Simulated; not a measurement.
# NH2O (doublet): PBE, BLYP, r2SCAN, B97M-V, PBE0, B3LYP, wB97M-V, B2PLYP over vertical spin and charge gaps, def2-QZVPP, part 2 of 3

Gaussian basis; def2-QZVPP, all electrons in the functionals, frozen cores in the correlation of double hybrids and RPA. Earlier steps stand in the parts before.

## Step 14: B97M-V, charge 0, doublet

in.yaml

```yaml
crystal:
  periodic: [false, false, false]
  atoms:
    - {symbol: N, position_ang: [0.000000, -0.176115, 0.698274]}
    - {symbol: O, position_ang: [0.000000, 0.150778, -0.615224]}
    - {symbol: H, position_ang: [0.000000, 0.752120, 1.135262]}
    - {symbol: H, position_ang: [0.000000, -0.698120, -1.073059]}
basis:
  gaussian: {orbitals: "def2-QZVPP.json"}
magnetization: {spin_polarized: true, initial_magnetization: 1}
hamiltonian: {xc: {name: B97M-V}}
```

Command:

```console
> dft run in.yaml --threads 1 --pin off --events-out ev --progress --plain --max-ram 2393MiB
```

The program printed, cut to the lines that bear on the results:

```text
Functional definition: B97M-V
  name "B97M-V"
  cite "Mardirossian & Head-Gordon, J. Chem. Phys. 142, 074111 (2015) doi:10.1063/1.4907719"
  cite "Becke, J. Chem. Phys. 107, 8554 (1997) doi:10.1063/1.475007"
  cite "Vydrov & Van Voorhis, J. Chem. Phys. 133, 244103 (2010) doi:10.1063/1.3521275"
  # Of w^i u^j: cxij and so on, Table III.
[...]
  gx(w, u) = cx00 + cx01*u + cx02*u^2 + (cx10 + cx11*u)*w
[...]
  gos(w, u) = cos00 + cos01*u + cos03*u^3 + cos10*w + cos32*w^3*u^2
[...]
      + integral(e_c_pw_mod_opposite_spin*gos(b97_w_opposite, b97_u_opposite)) + vv10(b, c)
481 factors; their error is unknown
[...]
mean field -3567.55969816 eV, -131.1054007286 hartree, gradient 5.4e-5 eV, S^2 0.755135; 0 other end points of the search recorded, 0 dependent functions left out
reference -3567.55973616 eV, -131.1054021250 hartree; 9, 8 occupied and 165, 166 virtual orbitals, 481 factors
Total energy: -3567.55973616 eV, -131.1054021250 hartree
```

Wall time 8 s (1 thread of Intel Xeon Platinum 8259CL at 2.50GHz, shared host); peak memory 0.29 GiB.

From the report: ⟨S²⟩ of the determinant 0.755 (pure doublet: 0.75).

## Step 15: B97M-V, charge 0, quartet

in.yaml: that of step 14 with these lines changed.

```diff
@@ -9,3 +9,3 @@
   gaussian: {orbitals: "def2-QZVPP.json"}
-magnetization: {spin_polarized: true, initial_magnetization: 1}
+magnetization: {spin_polarized: true, initial_magnetization: 3}
 hamiltonian: {xc: {name: B97M-V}}
```

Launched as before.

The program printed, cut to the lines that bear on the results:

```text
Functional definition: B97M-V
  name "B97M-V"
  cite "Mardirossian & Head-Gordon, J. Chem. Phys. 142, 074111 (2015) doi:10.1063/1.4907719"
  cite "Becke, J. Chem. Phys. 107, 8554 (1997) doi:10.1063/1.475007"
  cite "Vydrov & Van Voorhis, J. Chem. Phys. 133, 244103 (2010) doi:10.1063/1.3521275"
  # Of w^i u^j: cxij and so on, Table III.
[...]
  gx(w, u) = cx00 + cx01*u + cx02*u^2 + (cx10 + cx11*u)*w
[...]
  gos(w, u) = cos00 + cos01*u + cos03*u^3 + cos10*w + cos32*w^3*u^2
[...]
      + integral(e_c_pw_mod_opposite_spin*gos(b97_w_opposite, b97_u_opposite)) + vv10(b, c)
481 factors; their error is unknown
[...]
mean field -3560.41952632 eV, -130.8430042533 hartree, gradient 1.5e-5 eV, S^2 3.757987; 4 other end points of the search recorded, 0 dependent functions left out
reference -3560.41957654 eV, -130.8430060987 hartree; 10, 7 occupied and 164, 167 virtual orbitals, 481 factors
Total energy: -3560.41957654 eV, -130.8430060987 hartree
```

It took 16 s on 1 thread of Intel Xeon Platinum 8259CL at 2.50GHz, shared host; peak memory 0.31 GiB.

From the report: ⟨S²⟩ of the determinant 3.758 (pure quartet: 3.75).

From charge 0, doublet: +164.7 kcal/mol.

## Step 16: B97M-V, charge 1, singlet

in.yaml: that of step 15 with these lines changed.

```diff
@@ -9,3 +9,4 @@
   gaussian: {orbitals: "def2-QZVPP.json"}
-magnetization: {spin_polarized: true, initial_magnetization: 3}
+total_charge: 1
+magnetization: {spin_polarized: true, initial_magnetization: 0}
 hamiltonian: {xc: {name: B97M-V}}
```

Same command.

The program printed, cut to the lines that bear on the results:

```text
Functional definition: B97M-V
  name "B97M-V"
  cite "Mardirossian & Head-Gordon, J. Chem. Phys. 142, 074111 (2015) doi:10.1063/1.4907719"
  cite "Becke, J. Chem. Phys. 107, 8554 (1997) doi:10.1063/1.475007"
  cite "Vydrov & Van Voorhis, J. Chem. Phys. 133, 244103 (2010) doi:10.1063/1.3521275"
  # Of w^i u^j: cxij and so on, Table III.
[...]
  gx(w, u) = cx00 + cx01*u + cx02*u^2 + (cx10 + cx11*u)*w
[...]
  gos(w, u) = cos00 + cos01*u + cos03*u^3 + cos10*w + cos32*w^3*u^2
[...]
      + integral(e_c_pw_mod_opposite_spin*gos(b97_w_opposite, b97_u_opposite)) + vv10(b, c)
481 factors; their error is unknown
[...]
mean field -3557.52730728 eV, -130.7367171638 hartree, gradient 1.3e-5 eV, S^2 0.000000; 1 other end points of the search recorded, 0 dependent functions left out
reference -3557.52733792 eV, -130.7367182899 hartree; 8, 8 occupied and 166, 166 virtual orbitals, 481 factors
Total energy: -3557.52733792 eV, -130.7367182899 hartree
```

Wall time 15 s (1 thread of Intel Xeon Platinum 8259CL at 2.50GHz, shared host); peak memory 0.34 GiB.

From the report: ⟨S²⟩ of the determinant 0.000 (pure singlet: 0.00).

From charge 0, doublet: +231.4 kcal/mol.

## Step 17: B97M-V, charge 1, triplet

in.yaml: that of step 16 with these lines changed.

```diff
@@ -10,3 +10,3 @@
 total_charge: 1
-magnetization: {spin_polarized: true, initial_magnetization: 0}
+magnetization: {spin_polarized: true, initial_magnetization: 2}
 hamiltonian: {xc: {name: B97M-V}}
```

Same command.

The program printed, cut to the lines that bear on the results:

```text
Functional definition: B97M-V
  name "B97M-V"
  cite "Mardirossian & Head-Gordon, J. Chem. Phys. 142, 074111 (2015) doi:10.1063/1.4907719"
  cite "Becke, J. Chem. Phys. 107, 8554 (1997) doi:10.1063/1.475007"
  cite "Vydrov & Van Voorhis, J. Chem. Phys. 133, 244103 (2010) doi:10.1063/1.3521275"
  # Of w^i u^j: cxij and so on, Table III.
[...]
  gx(w, u) = cx00 + cx01*u + cx02*u^2 + (cx10 + cx11*u)*w
[...]
  gos(w, u) = cos00 + cos01*u + cos03*u^3 + cos10*w + cos32*w^3*u^2
[...]
      + integral(e_c_pw_mod_opposite_spin*gos(b97_w_opposite, b97_u_opposite)) + vv10(b, c)
481 factors; their error is unknown
[...]
mean field -3556.13804963 eV, -130.6856628869 hartree, gradient 8.6e-5 eV, S^2 2.007556; 0 other end points of the search recorded, 0 dependent functions left out
reference -3556.13808212 eV, -130.6856640809 hartree; 9, 7 occupied and 165, 167 virtual orbitals, 481 factors
Total energy: -3556.13808212 eV, -130.6856640809 hartree
```

Wall time 7.5 s (1 thread of Intel Xeon Platinum 8259CL at 2.50GHz, shared host); peak memory 0.29 GiB.

From the report: ⟨S²⟩ of the determinant 2.008 (pure triplet: 2.00).

From charge 0, doublet: +263.4 kcal/mol.

## Step 18: PBE0, charge 0, doublet

in.yaml: that of step 17 with these lines changed.

```diff
@@ -9,4 +9,4 @@
   gaussian: {orbitals: "def2-QZVPP.json"}
-total_charge: 1
-magnetization: {spin_polarized: true, initial_magnetization: 2}
-hamiltonian: {xc: {name: B97M-V}}
+magnetization: {spin_polarized: true, initial_magnetization: 1}
+hamiltonian: {xc: {name: PBE0}}
+output: {orbitals: {seedname: orbitals}}
```

Same command.

The program printed, cut to the lines that bear on the results:

```text
Functional definition: PBE0
  name "PBE0"
  cite "Adamo & Barone, J. Chem. Phys. 110, 6158 (1999) doi:10.1063/1.478522"
  cite "Perdew, Burke & Ernzerhof, Phys. Rev. Lett. 77, 3865 (1996) doi:10.1103/PhysRevLett.77.3865"
  parent pbe
[...]
481 factors; their error is unknown
[...]
mean field -3564.70287768 eV, -131.0004145124 hartree, gradient 2.4e-5 eV, S^2 0.754787; 0 other end points of the search recorded, 0 dependent functions left out
reference -3564.70289853 eV, -131.0004152786 hartree; 9, 8 occupied and 165, 166 virtual orbitals, 481 factors
Total energy: -3564.70289853 eV, -131.0004152786 hartree
```

It took 3.3 s on 1 thread of Intel Xeon Platinum 8259CL at 2.50GHz, shared host.

From the report: ⟨S²⟩ of the determinant 0.755 (pure doublet: 0.75).

## Step 19: PBE0, charge 0, quartet

in.yaml: that of step 18 with these lines changed.

```diff
@@ -9,3 +9,3 @@
   gaussian: {orbitals: "def2-QZVPP.json"}
-magnetization: {spin_polarized: true, initial_magnetization: 1}
+magnetization: {spin_polarized: true, initial_magnetization: 3}
 hamiltonian: {xc: {name: PBE0}}
```

Launched as before.

The program printed, cut to the lines that bear on the results:

```text
Functional definition: PBE0
  name "PBE0"
  cite "Adamo & Barone, J. Chem. Phys. 110, 6158 (1999) doi:10.1063/1.478522"
  cite "Perdew, Burke & Ernzerhof, Phys. Rev. Lett. 77, 3865 (1996) doi:10.1103/PhysRevLett.77.3865"
  parent pbe
[...]
481 factors; their error is unknown
[...]
mean field -3557.60483132 eV, -130.7395661198 hartree, gradient 2.3e-5 eV, S^2 3.758341; 2 other end points of the search recorded, 0 dependent functions left out
reference -3557.60485747 eV, -130.7395670810 hartree; 10, 7 occupied and 164, 167 virtual orbitals, 481 factors
Total energy: -3557.60485747 eV, -130.7395670810 hartree
```

Wall time 4.8 s (1 thread of Intel Xeon Platinum 8259CL at 2.50GHz, shared host).

From the report: ⟨S²⟩ of the determinant 3.758 (pure quartet: 3.75).

From charge 0, doublet: +163.7 kcal/mol.

## Step 20: PBE0, charge 1, singlet

in.yaml: that of step 19 with these lines changed.

```diff
@@ -9,3 +9,4 @@
   gaussian: {orbitals: "def2-QZVPP.json"}
-magnetization: {spin_polarized: true, initial_magnetization: 3}
+total_charge: 1
+magnetization: {spin_polarized: true, initial_magnetization: 0}
 hamiltonian: {xc: {name: PBE0}}
```

Same command.

The program printed, cut to the lines that bear on the results:

```text
Functional definition: PBE0
  name "PBE0"
  cite "Adamo & Barone, J. Chem. Phys. 110, 6158 (1999) doi:10.1063/1.478522"
  cite "Perdew, Burke & Ernzerhof, Phys. Rev. Lett. 77, 3865 (1996) doi:10.1103/PhysRevLett.77.3865"
  parent pbe
[...]
481 factors; their error is unknown
[...]
mean field -3554.52688147 eV, -130.6264535491 hartree, gradient 8.3e-6 eV, S^2 0.000000; 2 other end points of the search recorded, 0 dependent functions left out
reference -3554.52689781 eV, -130.6264541497 hartree; 8, 8 occupied and 166, 166 virtual orbitals, 481 factors
Total energy: -3554.52689781 eV, -130.6264541497 hartree
```

Run time: 8 s. Hardware: 1 thread of Intel Xeon Platinum 8259CL at 2.50GHz, shared host; peak memory 0.32 GiB.

From the report: ⟨S²⟩ of the determinant 0.000 (pure singlet: 0.00).

From charge 0, doublet: +234.7 kcal/mol.

## Step 21: PBE0, charge 1, triplet

in.yaml: that of step 20 with these lines changed.

```diff
@@ -10,3 +10,3 @@
 total_charge: 1
-magnetization: {spin_polarized: true, initial_magnetization: 0}
+magnetization: {spin_polarized: true, initial_magnetization: 2}
 hamiltonian: {xc: {name: PBE0}}
```

Same command.

The program printed, cut to the lines that bear on the results:

```text
Functional definition: PBE0
  name "PBE0"
  cite "Adamo & Barone, J. Chem. Phys. 110, 6158 (1999) doi:10.1063/1.478522"
  cite "Perdew, Burke & Ernzerhof, Phys. Rev. Lett. 77, 3865 (1996) doi:10.1103/PhysRevLett.77.3865"
  parent pbe
[...]
481 factors; their error is unknown
[...]
mean field -3553.34816927 eV, -130.5831366749 hartree, gradient 6.6e-5 eV, S^2 2.007402; 0 other end points of the search recorded, 0 dependent functions left out
reference -3553.34818611 eV, -130.5831372938 hartree; 9, 7 occupied and 165, 167 virtual orbitals, 481 factors
Total energy: -3553.34818611 eV, -130.5831372938 hartree
```

It took 3.3 s on 1 thread of Intel Xeon Platinum 8259CL at 2.50GHz, shared host.

From the report: ⟨S²⟩ of the determinant 2.007 (pure triplet: 2.00).

From charge 0, doublet: +261.8 kcal/mol.

## Step 22: B3LYP, charge 0, doublet

in.yaml: that of step 21 with these lines changed.

```diff
@@ -9,5 +9,3 @@
   gaussian: {orbitals: "def2-QZVPP.json"}
-total_charge: 1
-magnetization: {spin_polarized: true, initial_magnetization: 2}
-hamiltonian: {xc: {name: PBE0}}
-output: {orbitals: {seedname: orbitals}}
+magnetization: {spin_polarized: true, initial_magnetization: 1}
+hamiltonian: {xc: {name: B3LYP}}
```

Same command.

The program printed, cut to the lines that bear on the results:

```text
Functional definition: B3LYP
  name "B3LYP"
  cite "Stephens, Devlin, Chabalowski & Frisch, J. Phys. Chem. 98, 11623 (1994) doi:10.1021/j100096a001"
  cite "Becke, Phys. Rev. A 38, 3098 (1988) doi:10.1103/PhysRevA.38.3098"
  cite "Lee, Yang & Parr, Phys. Rev. B 37, 785 (1988) doi:10.1103/PhysRevB.37.785"
  cite "Vosko, Wilk & Nusair, Can. J. Phys. 58, 1200 (1980) doi:10.1139/p80-159"
[...]
481 factors; their error is unknown
[...]
mean field -3568.67842770 eV, -131.1465132810 hartree, gradient 2.9e-5 eV, S^2 0.754314; 0 other end points of the search recorded, 0 dependent functions left out
reference -3568.67860559 eV, -131.1465198183 hartree; 9, 8 occupied and 165, 166 virtual orbitals, 481 factors
Total energy: -3568.67860559 eV, -131.1465198183 hartree
```

Wall time 3.6 s (1 thread of Intel Xeon Platinum 8259CL at 2.50GHz, shared host).

From the report: ⟨S²⟩ of the determinant 0.754 (pure doublet: 0.75).

## Step 23: B3LYP, charge 0, quartet

in.yaml: that of step 22 with these lines changed.

```diff
@@ -9,3 +9,3 @@
   gaussian: {orbitals: "def2-QZVPP.json"}
-magnetization: {spin_polarized: true, initial_magnetization: 1}
+magnetization: {spin_polarized: true, initial_magnetization: 3}
 hamiltonian: {xc: {name: B3LYP}}
```

Launched as before.

The program printed, cut to the lines that bear on the results:

```text
Functional definition: B3LYP
  name "B3LYP"
  cite "Stephens, Devlin, Chabalowski & Frisch, J. Phys. Chem. 98, 11623 (1994) doi:10.1021/j100096a001"
  cite "Becke, Phys. Rev. A 38, 3098 (1988) doi:10.1103/PhysRevA.38.3098"
  cite "Lee, Yang & Parr, Phys. Rev. B 37, 785 (1988) doi:10.1103/PhysRevB.37.785"
  cite "Vosko, Wilk & Nusair, Can. J. Phys. 58, 1200 (1980) doi:10.1139/p80-159"
[...]
481 factors; their error is unknown
[...]
mean field -3561.59887168 eV, -130.8863443957 hartree, gradient 2.3e-5 eV, S^2 3.757728; 3 other end points of the search recorded, 0 dependent functions left out
reference -3561.59906979 eV, -130.8863516762 hartree; 10, 7 occupied and 164, 167 virtual orbitals, 481 factors
Total energy: -3561.59906979 eV, -130.8863516762 hartree
```

It took 7 s on 1 thread of Intel Xeon Platinum 8259CL at 2.50GHz, shared host.

From the report: ⟨S²⟩ of the determinant 3.758 (pure quartet: 3.75).

From charge 0, doublet: +163.3 kcal/mol.

## Step 24: B3LYP, charge 1, singlet

in.yaml: that of step 23 with these lines changed.

```diff
@@ -9,3 +9,4 @@
   gaussian: {orbitals: "def2-QZVPP.json"}
-magnetization: {spin_polarized: true, initial_magnetization: 3}
+total_charge: 1
+magnetization: {spin_polarized: true, initial_magnetization: 0}
 hamiltonian: {xc: {name: B3LYP}}
```

The command is unchanged.

The program printed, cut to the lines that bear on the results:

```text
Functional definition: B3LYP
  name "B3LYP"
  cite "Stephens, Devlin, Chabalowski & Frisch, J. Phys. Chem. 98, 11623 (1994) doi:10.1021/j100096a001"
  cite "Becke, Phys. Rev. A 38, 3098 (1988) doi:10.1103/PhysRevA.38.3098"
  cite "Lee, Yang & Parr, Phys. Rev. B 37, 785 (1988) doi:10.1103/PhysRevB.37.785"
  cite "Vosko, Wilk & Nusair, Can. J. Phys. 58, 1200 (1980) doi:10.1139/p80-159"
[...]
481 factors; their error is unknown
[...]
mean field -3558.49556037 eV, -130.7722998087 hartree, gradient 8.0e-6 eV, S^2 0.000000; 1 other end points of the search recorded, 0 dependent functions left out
reference -3558.49570695 eV, -130.7723051952 hartree; 8, 8 occupied and 166, 166 virtual orbitals, 481 factors
Total energy: -3558.49570695 eV, -130.7723051952 hartree
```

Wall time 7.5 s (1 thread of Intel Xeon Platinum 8259CL at 2.50GHz, shared host); peak memory 0.32 GiB.

From the report: ⟨S²⟩ of the determinant 0.000 (pure singlet: 0.00).

From charge 0, doublet: +234.8 kcal/mol.

(Continued in part 3 of 3.)
